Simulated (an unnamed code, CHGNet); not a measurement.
## How well does each level of theory give the lattice parameter c of 1T (CdI2-type) HfSe₂?

Reference value: 6.153 Å (measured, temperature not stated, zero-point anharmonic expansion removed (computed with revB86b-DF2); no thermal correction; as tabulated in Björkman (2014), arXiv:1406.2436).

Q: What do CHGNet-r²SCAN, LDA, PBE, r²SCAN, PBE0 give, and how far is each from the reference?

A: 
```tsv
level (code)	value (Å)	difference (%)
CHGNet-r²SCAN	6.488	+5.44
LDA (unnamed code)	5.994	-2.58
PBE (unnamed code)	7.023	+14.1
r²SCAN (unnamed code)	6.459	+4.97
PBE0 (unnamed code)	6.830	+11.0
```

The reference's temperature isn't stated, so close values are not ranked against it. Off by more than 1.75 %, or 2.45 % on the side where a correction would as a rule narrow the miss (bounds picked here): PBE (+14.1 %), PBE0 (+11.0 %), CHGNet-r²SCAN (+5.44 %), r²SCAN (+4.97 %), LDA (-2.58 %).

The reference isn't brought to a static lattice, while the calculations are for one, so the differences are not the levels' errors alone.  Density-functional levels without +SOC have no spin–orbit coupling. LDA: LDA has no dispersion term either, though it tends to give short spacings of layers, chains or molecules. PBE, r²SCAN, PBE0: for a layered or molecular solid the relaxed cell lies over 5 % above the published volume, where the minimum can be shallow. PBE, r²SCAN, PBE0: the cell comes from a level without a dispersion term, which matters for the spacing of layers, chains or molecules. Cutoffs and k meshes differ between the levels. The unnamed code's density-functional and Hartree–Fock values are scalar-relativistic unless marked +SOC, with PAW data made under PBE.

Machine-learned potentials (CHGNet-r²SCAN) are trained on DFT data: a solid inside that data is no test of them.

Differences are worked out from the printed values.

The unnamed code is a first-principles code.
